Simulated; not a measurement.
**Where PBE misses the bulk modulus: 35 values for elemental metals**

PBE was set against 35 reference values (fcc Ag, fcc Al, fcc Au, bcc Ba, hcp Cd, hcp Co, bcc Cs, fcc Cu, bcc Fe, hcp Hf, body-centred tetragonal In, fcc Ir, bcc K, bcc Li, hcp Mg, bcc Mo, bcc Na, bcc Nb, fcc Ni, hcp Os, fcc Pb, fcc Pd, fcc Pt, hcp Re, fcc Rh, hcp Ru, fcc Sr, bcc Ta, hcp Tc, hcp Ti, hcp Tl, bcc V, bcc W, hcp Y, hcp Zn), measured values corrected to a static lattice. Its mean error is -5.9 % and its mean absolute error 8.4 % (median 5.3 %); 23 of 35 lie within 10 %, and the value is too low in 29 of 35 cases.

The 15 largest deviations, then the five smallest (by %; values in GPa; a dash: no usable value at that level):

| solid | reference | PBE | PBE error (%) | HSE06 | PBE0 | r²SCAN |
|---|---|---|---|---|---|---|
| hcp Tl | 37.4 | 26.2 | -30 | – | – | 31.5 |
| hcp Cd | 53.8§ (50.7–53.8) | 38.4 | -29 | – | – | 43.9 |
| fcc Au | 182 | 139 | -23 | 146 | 148 | 154 |
| body-centred tetragonal In | 44.7† | 35.5 | -21 | – | – | 42.3 |
| fcc Ag | 110 (104–111) | 91.5 | -16.8 | 86.5 | 85.7 | 104 |
| fcc Pb | 47 | 39.2 | -16.6 | 42.2 | 43.5 | 43.7 |
| fcc Pt | 289 | 248 | -14.2 | 277 | 270 | 271 |
| fcc Pd | 195 (187–198) | 168 | -14.1 | 175 | 176 | 185 |
| bcc V | 161 | 182 | +13.3 | 207 | 211 | 194 |
| bcc Fe | 174 | 197 | +13.0 | 166 | 170 | 170 |
| hcp Co | 193 | 215 | +11.5 | – | – | 224 |
| hcp Zn | 69.7 (64.7–69.7) | 62.5 | -10.4 | – | – | 75.6 |
| bcc Cs | 2.11 (2.11–2.35) | 1.96 | -7.3 | 1.92 | 1.94 | 1.85 |
| fcc Sr | 12.5 | 11.6 | -7.2 | 11.5 | 10.7 | 11.7 |
| bcc Ba | 9.34 (9.34–10.6) | 8.70 | -6.9 | 7.98 | 8.45 | 8.39 |
| bcc Ta | 198 | 194 | -1.8 | 198 | 185 | 201 |
| bcc Na | 7.9 | 7.77 | -1.7 | 7.53 | 7.55 | 7.66 |
| hcp Re | 369 | 364 | -1.3 | – | – | 388 |
| hcp Tc | 303 | 300 | -1.2 | – | – | 320 |
| bcc Li | 13.8 (13.1–13.9) | 13.9 | +0.8 | 13.4 | 13.3 | 13.1 |

All these references are brought to a static lattice.

Spin–orbit coupling is left out, also for the solids with elements from indium on (fcc Au, bcc Ba, bcc Cs, hcp Hf, body-centred tetragonal In, fcc Ir, hcp Os, fcc Pb, fcc Pt, hcp Re and 3 more); its size isn't shown.

† marks references with one source in our tables, § those from which a value of another source on file, of any temperature and not printed here, differs by over 15 %; either can be at fault.

Brackets give the range of the sources taken for a reference, where it is wide; it can hold other temperatures.

Differences are worked out from unrounded values.

Programs: an electronic-structure code.

The program's runs of these crystals have no spin polarisation, but for hcp Co, bcc Fe, fcc Ni. Meta-GGA and hybrid levels favour moments, which can bear on fcc Pt, fcc Pd, bcc V, bcc Fe, hcp Co.

Density-functional runs with spin start from parallel moments for hcp Co, parallel moments for bcc Fe, parallel moments for fcc Ni.

Each level is taken at its own relaxed cell. Caveats: the cell is over a tenth larger than the published one (another phase or state, or a fault of the published cell, is possible) (PBE: hcp Tl). The program's density-functional and Hartree–Fock values are scalar-relativistic unless marked +SOC, with PAW data made under PBE.

Not in this set, of the elemental metals with a reference value in our tables and a result at some level: 6 for sources at odds; 3 for a reference at room or unstated temperature. These can be a level's best or worst cases. Solids held back whole aren't counted. Layered and molecular crystals are counted apart. The metals Ce to Yb are counted apart.

References as tabulated in Levämäki et al. (2014), arXiv:1402.3671; doi:10.1021/acs.jctc.3c00612; Lejaeghere et al. (2013), arXiv:1204.2733; Mejia-Rodriguez and Trickey (2018), arXiv:1807.09216.
